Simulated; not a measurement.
**AlH4 (doublet): one geometry, many settings at scale of all distances = 1.285**

What do other methods and options give for AlH4 (doublet) at this geometry, and how long do they take?

The runs use an electronic-structure code, Gaussian basis; the settings change from run to run.

20 further runs of the same task are left out: 5 for a known fault of the program, 10 that didn't finish, 5 set aside as unsound or not needed.

## (1) The geometry

The geometry derives from a PBE0/def2-TZVP stationary point (not a proven minimum). All distances are scaled together.

5 atoms, charge 0, spin multiplicity 2.

Atoms are counted from 1 here; the program's logs count them from 0.

No contacts short enough for the rule that draws bonds.

## (2) CCSD on ROHF/6-31G

Contents of in.yaml:

```yaml
crystal:
  periodic: [false, false, false]
  atoms:
    - {symbol: Al, position_ang: [-0.076929, 0.000188, -0.170607]}
    - {symbol: H, position_ang: [0.576608, 0.002315, 2.551717]}
    - {symbol: H, position_ang: [-0.407429, -0.011445, 2.513960]}
    - {symbol: H, position_ang: [0.942292, 1.777553, -0.242604]}
    - {symbol: H, position_ang: [0.947832, -1.773466, -0.256088]}
basis:
  gaussian: {orbitals: 6-31G}
magnetization: {spin_polarized: false, initial_magnetization: 1}
correlation: {method: ccsd, electrons: valence}
output: {forces: true}
```

Run with:

```bash
dft run in.yaml --threads 1 --pin off --events-out ev --progress --plain --max-ram 2393MiB
```

Output:

```text
Functional definition: HF
  name "HF"
  cite "Fock, Z. Phys. 61, 126 (1930) doi:10.1007/BF01340294"
  parent pbe
  exchange = exact_x
  correlation = 0
266 factors; integrals over basis functions are off by at most 9.2e-4 eV
mean field evaluation 1: about -6639.7773 eV, gradient 6.8e0 eV
mean field evaluation 2: about -6639.7770 eV, gradient 6.8e0 eV
mean field evaluation 4: about -6640.3943 eV, gradient 9.4e-1 eV
mean field evaluation 8: about -6640.4322 eV, gradient 3.8e-2 eV
mean field evaluation 16: about -6640.4250 eV, gradient 3.1e-1 eV
mean field evaluation 32: about -6637.6496 eV, gradient 3.9e-4 eV
mean field evaluation 64: about -6636.9571 eV, gradient 3.2e-1 eV
mean field -6640.43227107 eV, -244.0313849153 hartree, gradient 4.1e-6 eV, S^2 0.750000; 2 other end points of the search recorded, 0 dependent functions left out
determinant -6640.43227107 eV, -244.0313849153 hartree, with singles and doubles -6642.96176501 eV, -244.1243421028 hartree
determinant -6637.64957393 eV, -243.9291226816 hartree, with singles and doubles -6640.71877655 eV, -244.0419137975 hartree
determinant -6636.95922773 eV, -243.9037529265 hartree, with singles and doubles -6640.42009642 eV, -244.0309375051 hartree
5 core orbitals not correlated: weight in the atoms' cores, before any rotation towards them, 1.000 or more for the frozen orbitals, at most 0.000 for the correlated occupied ones
reference -6640.43227107 eV, -244.0313849153 hartree; 4, 3 occupied and 12, 13 virtual orbitals, 266 factors
second order -1.57836833 eV of doubles, -0.02410938 eV of singles
cycle   1  -2.52979960 eV  change   -3.1e-4 eV  update   9.5e-4
cycle   2  -2.53014619 eV  change   -3.5e-4 eV  update   6.7e-4
cycle   3  -2.53031918 eV  change   -1.7e-4 eV  update   3.5e-4
cycle   4  -2.53029016 eV  change    2.9e-5 eV  update   1.5e-4
cycle   5  -2.53033801 eV  change   -4.8e-5 eV  update   3.6e-5
cycle   6  -2.53039751 eV  change   -6.0e-5 eV  update   1.4e-5
cycle   7  -2.53041848 eV  change   -2.1e-5 eV  update   4.3e-6
cycle   8  -2.53041981 eV  change   -1.3e-6 eV  update   2.1e-6
cycle   9  -2.53041824 eV  change    1.6e-6 eV  update   1.1e-6
the calculation of the forces begins
Total energy: -6642.96268932 eV, -244.1243760707 hartree
Atom 0 at    -0.076929     0.000188    -0.170607 Å, force     1.708121     0.004546    -0.372669 eV/Å
Atom 1 at     0.576608     0.002315     2.551717 Å, force    -3.886704    -0.054485    -0.055317 eV/Å
Atom 2 at    -0.407429    -0.011445     2.513960 Å, force     3.926139     0.054176     0.225164 eV/Å
Atom 3 at     0.942292     1.777553    -0.242604 Å, force    -0.871386    -1.654470     0.095082 eV/Å
Atom 4 at     0.947832    -1.773466    -0.256088 Å, force    -0.876170     1.650233     0.107740 eV/Å
Dipole moment:    -0.243159    -0.000679     0.125265 e Å
```

Wall time 0.42 s (1 thread of Arm Neoverse V2, shared host).

From the report: correlation -2.5304 eV; T1 0.030; largest double amplitude 0.08.

## (3) CASCI(9,6)/6-31G*

Changes to in.yaml since step 2:

```diff
@@ -9,5 +9,4 @@
 basis:
-  gaussian: {orbitals: 6-31G}
+  gaussian: {orbitals: "6-31G*"}
 magnetization: {spin_polarized: false, initial_magnetization: 1}
-correlation: {method: ccsd, electrons: valence}
-output: {forces: true}
+correlation: {active_space: {window: {electrons: 9, orbitals: 6}, fixed_orbitals: true}}
```

Launched as before.

Output:

```text
Functional definition: HF
  name "HF"
  cite "Fock, Z. Phys. 61, 126 (1930) doi:10.1007/BF01340294"
  parent pbe
  exchange = exact_x
  correlation = 0
293 factors; integrals over basis functions are off by at most 9.3e-4 eV
mean field evaluation 1: about -6640.0047 eV, gradient 7.3e0 eV
mean field evaluation 2: about -6640.0113 eV, gradient 7.3e0 eV
mean field evaluation 4: about -6640.7039 eV, gradient 1.1e0 eV
mean field evaluation 8: about -6640.7492 eV, gradient 5.9e-2 eV
mean field -6640.74921806 eV, -244.0430325022 hartree, gradient 1.3e-6 eV, S^2 0.750000; 0 other end points of the search recorded, 0 dependent functions left out
reference -6640.74921806 eV, -244.0430325022 hartree; 9, 8 occupied and 18, 19 virtual orbitals, 293 factors
state -6640.80555456 eV, -244.0451028305 hartree
Total energy: -6640.80555456 eV, -244.0451028305 hartree
```

Wall time 0.12 s (1 thread of Arm Neoverse V2, shared host).

From the report: 90 determinants; active occupations 2.00, 2.00, 2.00, 2.00, 1.00, 0.01.

## (4) BCCD(T) on UHF/6-31G

Changes to in.yaml since step 3:

```diff
@@ -9,4 +9,4 @@
 basis:
-  gaussian: {orbitals: "6-31G*"}
-magnetization: {spin_polarized: false, initial_magnetization: 1}
-correlation: {active_space: {window: {electrons: 9, orbitals: 6}, fixed_orbitals: true}}
+  gaussian: {orbitals: 6-31G}
+magnetization: {spin_polarized: true, initial_magnetization: 1}
+correlation: {method: bccd_t, electrons: all}
```

Same command.

Output:

```text
Functional definition: HF
  name "HF"
  cite "Fock, Z. Phys. 61, 126 (1930) doi:10.1007/BF01340294"
  parent pbe
  exchange = exact_x
  correlation = 0
266 factors; integrals over basis functions are off by at most 9.2e-4 eV
mean field evaluation 1: about -6639.7681 eV, gradient 5.9e0 eV
mean field evaluation 2: about -6639.7679 eV, gradient 5.9e0 eV
mean field evaluation 4: about -6640.5082 eV, gradient 9.5e-1 eV
mean field evaluation 8: about -6640.5393 eV, gradient 2.4e-3 eV
mean field evaluation 16: about -6640.5359 eV, gradient 2.1e-1 eV
mean field evaluation 32: about -6638.0220 eV, gradient 4.8e-1 eV
mean field evaluation 64: about -6637.9671 eV, gradient 1.1e-1 eV
mean field evaluation 96: about -6637.7402 eV, gradient 1.8e0 eV
mean field -6640.53928399 eV, -244.0353175673 hartree, gradient 1.3e-6 eV, S^2 0.810284; 4 other end points of the search recorded, 0 dependent functions left out
determinant -6640.53928399 eV, -244.0353175673 hartree, with singles and doubles -6643.04860271 eV, -244.1275333295 hartree
determinant -6638.01588515 eV, -243.9425843707 hartree, with singles and doubles -6640.75802904 eV, -244.0433562996 hartree
determinant -6637.96756625 eV, -243.9408086836 hartree, with singles and doubles -6640.51509073 eV, -244.0344284816 hartree
reference -6640.53928399 eV, -244.0353175673 hartree; 9, 8 occupied and 12, 13 virtual orbitals, 266 factors
second order -1.58140765 eV of doubles, -0.00000000 eV of singles
cycle   1  -2.51199829 eV  change   -2.7e-3 eV  update   8.0e-3
cycle   2  -2.50752772 eV  change    4.5e-3 eV  update   4.0e-3
cycle   3  -2.50432088 eV  change    3.2e-3 eV  update   2.5e-3
cycle   4  -2.50541483 eV  change   -1.1e-3 eV  update   9.3e-4
cycle   5  -2.50583639 eV  change   -4.2e-4 eV  update   3.1e-4
cycle   6  -2.50593455 eV  change   -9.8e-5 eV  update   1.5e-4
cycle   7  -2.50590762 eV  change    2.7e-5 eV  update   7.6e-5
cycle   8  -2.50584622 eV  change    6.1e-5 eV  update   3.3e-5
cycle   9  -2.50582524 eV  change    2.1e-5 eV  update   1.0e-5
cycle  10  -2.50582161 eV  change    3.6e-6 eV  update   3.5e-6
perturbative correction -0.04055111 eV, -0.0014902256 hartree
Total energy: -6643.08565670 eV, -244.1288950385 hartree
```

It took 0.66 s on 1 thread of Arm Neoverse V2, shared host.

From the report: ⟨S²⟩ of the determinant 0.810 (pure doublet: 0.75); correlation -2.5464 eV; largest double amplitude 0.08.

## (5) CCSDT on UHF/6-31G

Changes to in.yaml since step 4:

```diff
@@ -11,2 +11,2 @@
 magnetization: {spin_polarized: true, initial_magnetization: 1}
-correlation: {method: bccd_t, electrons: all}
+correlation: {method: ccsdt, electrons: outside_noble_gas}
```

Same command.

Output:

```text
Functional definition: HF
  name "HF"
  cite "Fock, Z. Phys. 61, 126 (1930) doi:10.1007/BF01340294"
  parent pbe
  exchange = exact_x
  correlation = 0
461 factors; integrals over basis functions are off by at most 5.1e-8 eV
mean field evaluation 1: about -6639.7680 eV, gradient 5.9e0 eV
mean field evaluation 2: about -6639.7680 eV, gradient 5.9e0 eV
mean field evaluation 4: about -6640.5083 eV, gradient 9.5e-1 eV
mean field evaluation 8: about -6640.5393 eV, gradient 2.5e-3 eV
mean field evaluation 16: about -6640.5356 eV, gradient 2.1e-1 eV
mean field evaluation 32: about -6638.0222 eV, gradient 4.8e-1 eV
mean field evaluation 64: about -6637.9671 eV, gradient 1.1e-1 eV
mean field evaluation 96: about -6637.9501 eV, gradient 3.9e-1 eV
mean field -6640.53933401 eV, -244.0353194056 hartree, gradient 1.4e-6 eV, S^2 0.810287; 4 other end points of the search recorded, 0 dependent functions left out
determinant -6640.53933401 eV, -244.0353194056 hartree, with singles and doubles -6642.96666939 eV, -244.1245223357 hartree
determinant -6638.01599180 eV, -243.9425882899 hartree, with singles and doubles -6640.68156805 eV, -244.0405464103 hartree
determinant -6637.96761970 eV, -243.9408106477 hartree, with singles and doubles -6640.43092164 eV, -244.0313353244 hartree
5 core orbitals not correlated: weight in the atoms' cores, before any rotation towards them, 1.000 or more for the frozen orbitals, at most 0.000 for the correlated occupied ones
reference -6640.53933401 eV, -244.0353194056 hartree; 4, 3 occupied and 12, 13 virtual orbitals, 461 factors
second order -1.49394794 eV of doubles, -0.00000000 eV of singles
cycle   1  -1.99585752 eV  change   -5.0e-1 eV  update   8.2e-2
cycle   2  -2.42851639 eV  change   -4.3e-1 eV  update   4.7e-2
cycle   3  -2.46774691 eV  change   -3.9e-2 eV  update   1.6e-2
cycle   4  -2.48383931 eV  change   -1.6e-2 eV  update   5.7e-3
cycle   5  -2.48340243 eV  change    4.4e-4 eV  update   2.1e-3
cycle   6  -2.48265215 eV  change    7.5e-4 eV  update   8.9e-4
cycle   7  -2.48353348 eV  change   -8.8e-4 eV  update   3.3e-4
cycle   8  -2.48349045 eV  change    4.3e-5 eV  update   1.4e-4
cycle   9  -2.48328866 eV  change    2.0e-4 eV  update   6.5e-5
cycle  10  -2.48335148 eV  change   -6.3e-5 eV  update   2.8e-5
cycle  11  -2.48334572 eV  change    5.8e-6 eV  update   1.4e-5
cycle  12  -2.48335641 eV  change   -1.1e-5 eV  update   7.1e-6
cycle  13  -2.48335037 eV  change    6.0e-6 eV  update   3.4e-6
cycle  14  -2.48334949 eV  change    8.8e-7 eV  update   1.4e-6
cycle  15  -2.48335099 eV  change   -1.5e-6 eV  update   8.0e-7
cycle  16  -2.48335137 eV  change   -3.7e-7 eV  update   4.2e-7
Total energy: -6643.02268538 eV, -244.1265808851 hartree
```

Wall time 0.87 s (1 thread of Arm Neoverse V2, shared host).

From the report: ⟨S²⟩ of the determinant 0.810 (pure doublet: 0.75); correlation -2.4834 eV; T1 0.031; largest double amplitude 0.09.

## (6) CCSD(T)/6-31G

Changes to in.yaml since step 5:

```diff
@@ -10,3 +10,5 @@
   gaussian: {orbitals: 6-31G}
-magnetization: {spin_polarized: true, initial_magnetization: 1}
-correlation: {method: ccsdt, electrons: outside_noble_gas}
+magnetization: {spin_polarized: false, initial_magnetization: 1}
+hamiltonian: {xc: {name: PBE}}
+correlation: {method: ccsd_t, electrons: valence}
+output: {forces: true}
```

The command is unchanged.

Output:

```text
Functional definition: PBE
  name "PBE"
  cite "Perdew, Burke & Ernzerhof, Phys. Rev. Lett. 77, 3865 (1996) doi:10.1103/PhysRevLett.77.3865"
  parent pbe
  parameter kappa = 0.804
  parameter beta = 0.06672455060314922
  exchange = pbe_x(kappa = kappa, mu = beta*pi^2/3)
  correlation = pbe_c(beta = beta)
266 factors; integrals over basis functions are off by at most 9.2e-4 eV
mean field evaluation 1: about -6652.0393 eV, gradient 1.1e1 eV
mean field evaluation 2: about -6652.0323 eV, gradient 1.1e1 eV
mean field evaluation 4: about -6652.8472 eV, gradient 1.1e0 eV
mean field evaluation 8: about -6652.8556 eV, gradient 1.1e-2 eV
mean field evaluation 16: about -6652.8556 eV, gradient 8.3e-6 eV
mean field -6652.85561154 eV, -244.4879342566 hartree, gradient 8.3e-6 eV, S^2 0.750000; 0 other end points of the search recorded, 0 dependent functions left out
mean field evaluation 32: about -6640.5367 eV, gradient 2.0e-1 eV
5 core orbitals not correlated: weight in the atoms' cores, before any rotation towards them, 1.000 or more for the frozen orbitals, at most 0.000 for the correlated occupied ones
reference -6640.06889757 eV, -244.0180311855 hartree; 4, 3 occupied and 12, 13 virtual orbitals, 266 factors
second order -1.75113578 eV of doubles, -0.25368240 eV of singles
cycle   1  -2.50874034 eV  change   -5.1e-1 eV  update   7.5e-2
cycle   2  -2.81403808 eV  change   -3.1e-1 eV  update   3.4e-2
cycle   3  -2.82945285 eV  change   -1.5e-2 eV  update   6.6e-3
cycle   4  -2.83246620 eV  change   -3.0e-3 eV  update   2.0e-3
cycle   5  -2.83218893 eV  change    2.8e-4 eV  update   8.5e-4
cycle   6  -2.83186672 eV  change    3.2e-4 eV  update   3.3e-4
cycle   7  -2.83202050 eV  change   -1.5e-4 eV  update   1.4e-4
cycle   8  -2.83204966 eV  change   -2.9e-5 eV  update   6.7e-5
cycle   9  -2.83202135 eV  change    2.8e-5 eV  update   3.1e-5
cycle  10  -2.83203036 eV  change   -9.0e-6 eV  update   1.7e-5
cycle  11  -2.83202881 eV  change    1.6e-6 eV  update   8.3e-6
cycle  12  -2.83203192 eV  change   -3.1e-6 eV  update   3.3e-6
cycle  13  -2.83202946 eV  change    2.5e-6 eV  update   1.1e-6
perturbative correction -0.04332708 eV, -0.0015922407 hartree
the calculation of the forces begins
Total energy: -6642.94425411 eV, -244.1236985892 hartree
Atom 0 at    -0.076929     0.000188    -0.170607 Å, force     1.664688     0.004444    -0.367161 eV/Å
Atom 1 at     0.576608     0.002315     2.551717 Å, force    -3.879203    -0.054365    -0.055189 eV/Å
Atom 2 at    -0.407429    -0.011445     2.513960 Å, force     3.918856     0.054081     0.222842 eV/Å
Atom 3 at     0.942292     1.777553    -0.242604 Å, force    -0.849841    -1.613375     0.093595 eV/Å
Atom 4 at     0.947832    -1.773466    -0.256088 Å, force    -0.854500     1.609215     0.105914 eV/Å
Dipole moment:    -0.240297    -0.000670     0.124450 e Å
```

It took 1.3 s on 1 thread of Arm Neoverse V2, shared host.

From the report: correlation -2.8754 eV; T1 0.031; largest double amplitude 0.08. The orbitals are Kohn-Sham ones, so correlation energy and T1 don't compare with those on Hartree-Fock orbitals.

## (7) CCSDT(Q) on UHF/6-31G

Changes to in.yaml since step 6:

```diff
@@ -9,6 +9,4 @@
 basis:
-  gaussian: {orbitals: 6-31G}
-magnetization: {spin_polarized: false, initial_magnetization: 1}
-hamiltonian: {xc: {name: PBE}}
-correlation: {method: ccsd_t, electrons: valence}
-output: {forces: true}
+  gaussian: {orbitals: 6-31G, point_charges: [{charge: -1.00, position_ang: [4.017, 0.629, 0.453]}]}
+magnetization: {spin_polarized: true, initial_magnetization: 1}
+correlation: {method: ccsdt_q, electrons: valence}
```

Launched as before.

Output:

```text
Functional definition: HF
  name "HF"
  cite "Fock, Z. Phys. 61, 126 (1930) doi:10.1007/BF01340294"
  parent pbe
  exchange = exact_x
  correlation = 0
461 factors; integrals over basis functions are off by at most 5.1e-8 eV
mean field evaluation 1: about -6639.7894 eV, gradient 5.7e0 eV
mean field evaluation 2: about -6639.7894 eV, gradient 5.7e0 eV
mean field evaluation 4: about -6640.4790 eV, gradient 9.3e-1 eV
mean field evaluation 8: about -6640.5129 eV, gradient 1.9e-2 eV
mean field evaluation 16: about -6640.4772 eV, gradient 9.3e-1 eV
mean field evaluation 32: about -6638.1474 eV, gradient 4.0e-1 eV
mean field evaluation 64: about -6637.4262 eV, gradient 2.1e-1 eV
mean field evaluation 96: about -6638.1572 eV, gradient 1.4e-2 eV
mean field evaluation 128: about -6638.0767 eV, gradient 3.0e-3 eV
mean field -6640.51290979 eV, -244.0343483334 hartree, gradient 1.2e-6 eV, S^2 0.846635; 4 other end points of the search recorded, 0 dependent functions left out
determinant -6640.51290979 eV, -244.0343483334 hartree, with singles and doubles -6642.94818715 eV, -244.1238431256 hartree
determinant -6638.15719207 eV, -243.9477773041 hartree, with singles and doubles -6640.55914362 eV, -244.0360473954 hartree
determinant -6637.42103863 eV, -243.9207241639 hartree, with singles and doubles -6639.28173017 eV, -243.9891033171 hartree
5 core orbitals not correlated: weight in the atoms' cores, before any rotation towards them, 1.000 or more for the frozen orbitals, at most 0.000 for the correlated occupied ones
reference -6640.51290979 eV, -244.0343483334 hartree; 4, 3 occupied and 12, 13 virtual orbitals, 461 factors
second order -1.46769825 eV of doubles, -0.00000000 eV of singles
cycle   1  -1.96752740 eV  change   -5.0e-1 eV  update   8.3e-2
cycle   2  -2.41104305 eV  change   -4.4e-1 eV  update   4.9e-2
cycle   3  -2.46879727 eV  change   -5.8e-2 eV  update   2.0e-2
cycle   4  -2.49221865 eV  change   -2.3e-2 eV  update   7.5e-3
cycle   5  -2.49194022 eV  change    2.8e-4 eV  update   3.2e-3
cycle   6  -2.49153319 eV  change    4.1e-4 eV  update   1.6e-3
cycle   7  -2.49341498 eV  change   -1.9e-3 eV  update   8.2e-4
cycle   8  -2.49302746 eV  change    3.9e-4 eV  update   4.5e-4
cycle   9  -2.49254976 eV  change    4.8e-4 eV  update   2.3e-4
cycle  10  -2.49282796 eV  change   -2.8e-4 eV  update   9.6e-5
cycle  11  -2.49284121 eV  change   -1.3e-5 eV  update   4.8e-5
cycle  12  -2.49285843 eV  change   -1.7e-5 eV  update   2.5e-5
cycle  13  -2.49282848 eV  change    3.0e-5 eV  update   1.4e-5
cycle  14  -2.49282786 eV  change    6.2e-7 eV  update   7.5e-6
cycle  15  -2.49283446 eV  change   -6.6e-6 eV  update   3.8e-6
cycle  16  -2.49283514 eV  change   -6.8e-7 eV  update   1.8e-6
cycle  17  -2.49283395 eV  change    1.2e-6 eV  update   1.1e-6
cycle  18  -2.49283257 eV  change    1.4e-6 eV  update   6.8e-7
cycle  19  -2.49283218 eV  change    3.8e-7 eV  update   4.3e-7
perturbative correction -0.00132059 eV, -0.0000485308 hartree
Total energy: -6643.00706256 eV, -244.1260067573 hartree
```

Wall time 1.1 s (1 thread of Arm Neoverse V2, shared host).

From the report: ⟨S²⟩ of the determinant 0.847 (pure doublet: 0.75); correlation -2.4942 eV; T1 0.038; largest double amplitude 0.08.

## (8) BCCD on ROHF/6-31G

Changes to in.yaml since step 7:

```diff
@@ -9,4 +9,5 @@
 basis:
-  gaussian: {orbitals: 6-31G, point_charges: [{charge: -1.00, position_ang: [4.017, 0.629, 0.453]}]}
-magnetization: {spin_polarized: true, initial_magnetization: 1}
-correlation: {method: ccsdt_q, electrons: valence}
+  gaussian: {orbitals: 6-31G}
+magnetization: {spin_polarized: false, initial_magnetization: 1}
+hamiltonian: {pseudopotentials: {relativity: scalar}}
+correlation: {method: bccd, electrons: all, diis_vectors: 2}
```

The command is unchanged.

Output:

```text
Functional definition: HF
  name "HF"
  cite "Fock, Z. Phys. 61, 126 (1930) doi:10.1007/BF01340294"
  parent pbe
  exchange = exact_x
  correlation = 0
266 factors; integrals over basis functions are off by at most 9.2e-4 eV
mean field evaluation 1: about -6650.5615 eV, gradient 6.8e0 eV
mean field evaluation 2: about -6650.5613 eV, gradient 6.8e0 eV
mean field evaluation 4: about -6651.1750 eV, gradient 9.4e-1 eV
mean field evaluation 8: about -6651.2133 eV, gradient 3.8e-2 eV
mean field evaluation 16: about -6651.2059 eV, gradient 3.2e-1 eV
mean field evaluation 32: about -6648.5129 eV, gradient 1.3e0 eV
mean field evaluation 64: about -6648.4247 eV, gradient 6.3e-4 eV
mean field -6651.21336893 eV, -244.4275829539 hartree, gradient 4.2e-6 eV, S^2 0.750000; 2 other end points of the search recorded, 0 dependent functions left out
determinant -6651.21336893 eV, -244.4275829539 hartree, with singles and doubles -6653.82771380 eV, -244.5236583557 hartree
determinant -6648.42465944 eV, -244.3250997703 hartree, with singles and doubles -6651.57686268 eV, -244.4409411026 hartree
determinant -6647.75541497 eV, -244.3005054896 hartree, with singles and doubles -6651.29801466 eV, -244.4306936269 hartree
reference -6651.21336893 eV, -244.4275829539 hartree; 9, 8 occupied and 12, 13 virtual orbitals, 266 factors
second order -1.66591010 eV of doubles, -0.02475758 eV of singles
cycle   1  -2.62042737 eV  change   -6.1e-3 eV  update   8.7e-3
cycle   2  -2.61832506 eV  change    2.1e-3 eV  update   4.0e-3
cycle   3  -2.61497057 eV  change    3.4e-3 eV  update   2.7e-3
cycle   4  -2.61515307 eV  change   -1.8e-4 eV  update   8.7e-4
cycle   5  -2.61545484 eV  change   -3.0e-4 eV  update   3.2e-4
cycle   6  -2.61565001 eV  change   -2.0e-4 eV  update   1.6e-4
cycle   7  -2.61574623 eV  change   -9.6e-5 eV  update   9.4e-5
cycle   8  -2.61578554 eV  change   -3.9e-5 eV  update   5.5e-5
cycle   9  -2.61579435 eV  change   -8.8e-6 eV  update   3.5e-5
cycle  10  -2.61579414 eV  change    2.1e-7 eV  update   2.2e-5
cycle  11  -2.61579396 eV  change    1.8e-7 eV  update   1.3e-5
Total energy: -6653.82916289 eV, -244.5237116089 hartree
Relativity: scalar
```

It took 0.54 s on 1 thread of Arm Neoverse V2, shared host.

From the report: correlation -2.6158 eV; largest double amplitude 0.08.

(Continued in part 2 of 2.)
